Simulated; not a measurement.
# C₃H₄O₂: a spread of methods and bases, part 2 of 2

Gaussian basis; the settings change from run to run. The steps go on from the part before.

## (9) PBE0-DH/ANO-RCC-VTZP

The input, in.yaml:

```yaml
crystal:
  periodic: [false, false, false]
  atoms:
    - {symbol: C, position_ang: [-0.264958, 0.377805, -1.382204]}
    - {symbol: C, position_ang: [-0.155815, -0.592756, -0.484451]}
    - {symbol: C, position_ang: [0.185403, -0.372089, 0.932017]}
    - {symbol: O, position_ang: [0.283658, -1.257622, 1.741625]}
    - {symbol: O, position_ang: [0.380713, 0.920642, 1.248236]}
    - {symbol: H, position_ang: [-0.518315, 0.160123, -2.413080]}
    - {symbol: H, position_ang: [-0.104171, 1.414364, -1.111526]}
    - {symbol: H, position_ang: [-0.313413, -1.634155, -0.738408]}
    - {symbol: H, position_ang: [0.595298, 0.937287, 2.190594]}
basis:
  gaussian: {orbitals: ANO-RCC-VTZP}
hamiltonian: {xc: {name: PBE0-DH}}
```

The run is started by

```bash
$ dft run in.yaml --threads 4 --pin off --events-out ev --progress --plain --max-ram 10444MiB
```

What it wrote:

```text
Functional definition: PBE0-DH
  name "PBE0-DH"
  cite "Brémond & Adamo, J. Chem. Phys. 135, 024106 (2011) doi:10.1063/1.3604569"
  cite "Perdew, Burke & Ernzerhof, Phys. Rev. Lett. 77, 3865 (1996) doi:10.1103/PhysRevLett.77.3865"
  parameter a = 1/2
  parameter c = 1/8
  exchange = (1 - a)*pbe_x + a*exact_x
  correlation = (1 - c)*pbe_c + c*(mp2_os + mp2_ss)
1206 factors; integrals over basis functions are off by at most 1.3e-3 eV
mean field evaluation 1: about -7259.5886 eV, gradient 5.4e1 eV
mean field evaluation 2: about -7260.0787 eV, gradient 5.4e1 eV
mean field evaluation 4: about -7265.0159 eV, gradient 9.0e0 eV
mean field evaluation 8: about -7265.1844 eV, gradient 1.0e0 eV
mean field evaluation 16: about -7265.1865 eV, gradient 1.5e-4 eV
mean field -7265.18652456 eV, -266.9906802574 hartree, gradient 8.7e-6 eV, S^2 0.000000; 0 other end points of the search recorded, 0 dependent functions left out
5 core orbitals not correlated: weight in the atoms' cores, before any rotation towards them, 1.000 or more for the frozen orbitals, at most 0.000 for the correlated occupied ones
reference -7265.18655271 eV, -266.9906812918 hartree; 14, 14 occupied and 187, 187 virtual orbitals, 1206 factors
second order -31.55980846 eV of doubles, -0.00000000 eV of singles
Total energy: -7269.13152877 eV, -267.1356564880 hartree
Relativity: scalar
```

Run time: 2.7 s. Hardware: 4 threads of AMD EPYC 9R45, shared host; peak memory 0.54 GiB.

## (10) r2SCANh/def2-mTZVPP

Options: atoms shaken by 0.08 Å, a grid of angular degree 23.

The input, in.yaml:

```yaml
crystal:
  periodic: [false, false, false]
  atoms:
    - {symbol: C, position_ang: [-0.240425, 0.314326, -1.466855]}
    - {symbol: C, position_ang: [0.008432, -0.746509, -0.338566]}
    - {symbol: C, position_ang: [0.195513, -0.389786, 0.979636]}
    - {symbol: O, position_ang: [0.268405, -1.353092, 1.799544]}
    - {symbol: O, position_ang: [0.433892, 0.793124, 1.237072]}
    - {symbol: H, position_ang: [-0.515987, 0.253771, -2.462208]}
    - {symbol: H, position_ang: [0.007971, 1.448855, -1.198478]}
    - {symbol: H, position_ang: [-0.416270, -1.553575, -0.717852]}
    - {symbol: H, position_ang: [0.545335, 0.975092, 2.184300]}
basis:
  gaussian: {orbitals: def2-mTZVPP, final_grid: {core_spheres: 8, valence_spheres: 7, degree: 23}}
hamiltonian: {xc: {name: r2SCANh}}
output: {forces: true}
```

Same command.

What it wrote:

```text
Functional definition: r2SCANh
  name "r2SCANh"
  cite "Bursch, Neugebauer, Ehlert & Grimme, J. Chem. Phys. 156, 134105 (2022) doi:10.1063/5.0086040"
  cite "Furness, Kaplan, Ning, Perdew & Sun, J. Phys. Chem. Lett. 11, 8208 (2020) doi:10.1021/acs.jpclett.0c02405"
  cite "Furness, Kaplan, Ning, Perdew & Sun, J. Phys. Chem. Lett. 11, 9248 (2020) doi:10.1021/acs.jpclett.0c03077"
  parent r2scan
  parameter a = 0.1
  parameter k0 = 0.174
  parameter k1 = 0.065
  parameter a1 = 4.9479
  exchange = (1 - a)*r2scan_x(k0 = k0, k1 = k1, a1 = a1) + a*exact_x
  correlation = r2scan_c
1086 factors; their error is unknown
mean field evaluation 1: about -7257.7783 eV, gradient 6.4e1 eV
mean field evaluation 2: about -7234.1940 eV, gradient 1.2e2 eV
mean field evaluation 4: about -7265.6828 eV, gradient 6.2e0 eV
mean field evaluation 8: about -7265.7486 eV, gradient 1.3e-1 eV
mean field evaluation 16: about -7265.7385 eV, gradient 4.6e-4 eV
mean field -7265.73852421 eV, -267.0109658703 hartree, gradient 1.6e-5 eV, S^2 0.000000; 0 other end points of the search recorded, 0 dependent functions left out
the calculation of the forces begins
reference -7265.73853176 eV, -267.0109661477 hartree; 19, 19 occupied and 106, 106 virtual orbitals, 1086 factors
Total energy: -7265.73853176 eV, -267.0109661477 hartree
Atom 0 at    -0.240425     0.314326    -1.466855 Å, force     2.884374     0.199310     7.740237 eV/Å
Atom 1 at     0.008432    -0.746509    -0.338566 Å, force    -1.631638     8.113841    -8.114573 eV/Å
Atom 2 at     0.195513    -0.389786     0.979636 Å, force     0.659939    -7.742994     2.550008 eV/Å
Atom 3 at     0.268405    -1.353092     1.799544 Å, force    -0.473555     2.276312    -0.763526 eV/Å
Atom 4 at     0.433892     0.793124     1.237072 Å, force     0.751424     5.979246     1.436207 eV/Å
Atom 5 at    -0.515987     0.253771    -2.462208 Å, force    -0.609148    -1.233435    -1.800409 eV/Å
Atom 6 at     0.007971     1.448855    -1.198478 Å, force    -0.513750    -2.610900    -0.388371 eV/Å
Atom 7 at    -0.416270    -1.553575    -0.717852 Å, force    -1.102067    -4.513156    -0.492502 eV/Å
Atom 8 at     0.545335     0.975092     2.184300 Å, force     0.034420    -0.468223    -0.167072 eV/Å
Dipole moment:    -0.086816     0.587396    -0.324004 e Å
```

Wall time 0.5 s (4 threads of AMD EPYC 9R45, shared host); peak memory 0.25 GiB.

Largest force 11.591 eV/Å, dipole 3.25 D.

## (11) All runs side by side

```
                level  charge  multiplicity  geometry  functions  energy (eV)    time
      PBE/aug-pcseg-2       0             1   relaxed        322    -7264.762   0.7 s
           B97/6-31G*       0             1    scaled         83    -7264.414   0.5 s
 PBE-QIDH/aug-cc-pVDZ       0             3    shaken        151    -7250.680   4.1 s
   revPBE/def2-mTZVPP      -1             2   relaxed        125    -7270.563   0.6 s
         PBEsol/6-31G       0             1   relaxed         53    -7232.144  0.25 s
     PBE/x2c-TZVPPall       0             1   relaxed        211    -7269.023   0.6 s
PBE-QIDH/ANO-RCC-VTZP      -1             2   relaxed        206    -7267.433    20 s
 PBE0-DH/ANO-RCC-VTZP       0             1   relaxed        206    -7269.132   2.7 s
  r2SCANh/def2-mTZVPP       0             1    shaken        125    -7265.739   0.5 s
```

## (12) Results

This closing draws on all 2 parts.

```
                                         quantity                        value
                                             runs                            9
                                         quickest         PBEsol/6-31G, 0.25 s
                                          slowest  PBE-QIDH/ANO-RCC-VTZP, 20 s
spread of total energies, same state and geometry                      37.0 eV
                  dipole, same state and geometry               1.85 to 2.12 D
```

What this shows: PBE-QIDH/ANO-RCC-VTZP took 78 times as long as PBEsol/6-31G. The jobs differ in tasks and options as well as level. Total energies at one charge and spin differ by 37 eV between levels, so only differences within one level mean anything. At the PBE0-D4/def2-TZVP geometry and in the same state, runs without warnings or point charges leave forces up to 3.73 eV/Å (PBEsol/6-31G), against 15.1 eV/Å where the atoms were moved. At that geometry and state the dipole changes by 15 % between the lowest and highest value.
